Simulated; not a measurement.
Formation enthalpy of some cubic alkali halides

Method: PBE (plane waves, PAW; the unnamed code). References are measured values at room or unstated temperature, uncorrected unless marked, so that the deviations hold thermal and zero-point effects besides the level's error.

Values in eV/atom.

```
solid           reference     PBE  deviation (eV/atom)
--------------  ---------  ------  -------------------
rock-salt NaI      -1.492  -1.280               +0.212
rock-salt LiCl      -2.12  -1.852               +0.268
CsCl-type CsI      -1.795  -1.540               +0.255
CsCl-type CsCl     -2.295  -1.963               +0.332
rock-salt KCl      -2.263  -1.999               +0.264
rock-salt KI       -1.699  -1.503               +0.196
rock-salt RbCl      -2.26  -1.986               +0.274
```

Over these 7 solids the mean deviation is +0.257 eV/atom, the mean absolute deviation 0.257 eV/atom (median 0.264 eV/atom), and the worst case CsCl-type CsCl at +0.332 eV/atom; the value is too high in 7 of 7 cases.

Spin–orbit coupling is left out, also for the solids with elements from indium on (rock-salt NaI, CsCl-type CsI, CsCl-type CsCl, rock-salt KI); its size isn't shown.

Formation is from the elements' reference phases, gases as molecules.

Differences are worked out from the printed values.

The solid named is at each level's own relaxed cell; a reference phase can be a single point on another level's cell. The unnamed code's density-functional and Hartree–Fock values are scalar-relativistic unless marked +SOC, with PAW data made under PBE.

Not in this set, of the alkali halides with a reference value in our tables and a result at some level: 4 for a doubt noted on the run at PBE; 3 for a reference of another kind, counted apart; 1 for no value at PBE (not run, a failed fit, an unstable or unbound cell, or a value held back for tests). These can be a level's best or worst cases. At least 2 more with a reference value are held back for tests. Solids without a released value at any level aren't counted. Sums of energies from LAMMPS, tight-binding programs and other DFT programs aren't taken. Layered and molecular crystals are counted apart.

References as tabulated in NASA TM-4513; Zhang et al. (2018), doi:10.1038/s41524-018-0065-z; Wang et al. (2021), doi:10.1038/s41598-021-94550-5; Friedrich et al. (2018), arXiv:1811.08952.
